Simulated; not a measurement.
# Mg$_{2}$Si, first-principles data

Mg2Si:
```
Mg2Si
1.0
    0.00000     3.16855     3.16855
    3.16855     0.00000     3.16855
    3.16855     3.16855     0.00000
Si Mg
1 2
Direct
  0.00000   0.00000   0.00000
  0.25000   0.25000   0.25000
  0.75000   0.75000   0.75000
```

Space group Fm-3m (No. 225), fluorite or antifluorite type; conventional cell a = b = c = 6.337 Å, α = β = γ = 90.00°.

Method: HSE06 (plane waves, PAW). Geometry: relaxed at this level of theory. Other levels are named where they apply.

**Cell and energy**

```yaml
volume_per_atom: 21.21 Å³
density: 2.00 g/cm³
```

**Electronic structure**

```yaml
band_gap: 0.56 eV (indirect)
valence_band_maximum: at Γ
conduction_band_minimum: at X (3 equivalent valleys)
smallest_direct_gap_on_the_standard_path: 2.54 eV
```

**Mechanics**

```yaml
Bulk modulus (Birch–Murnaghan fit): 58.1 GPa
Pressure derivative B′: 3.9
```

**Charges**

```yaml
bader_charges: Si -3.07, Mg +1.53 e
```

Measured values beside these (the calculation is for a static lattice, so differences also hold thermal and zero-point effects unless the basis says static lattice):

| quantity | measured | HSE06 | basis and source |
|---|---|---|---|
| gap (eV) | 0.77 | 0.56 | indirect, Γ–X; temperature not stated; as given in Byungki Ryu, Sungjin Park, Eun-Ae Choi et al., Journal of the Korean Physical Society (2019), arXiv:1905.06140 |
| B₀ (GPa) | 55.0 | 58.1 | temperature not stated; sources disagree; as given in M. Råsander, M. A. Moram, The Journal of Chemical Physics (2015), arXiv:1505.02379 |

The HSE06 relaxation kept the symmetry of its start. The hybrid was solved on a coarse mesh, the path and, where they were found, the r²SCAN edge points; its band edges are the extreme levels among these.

Potentials: the later of the program's two PAW sets.
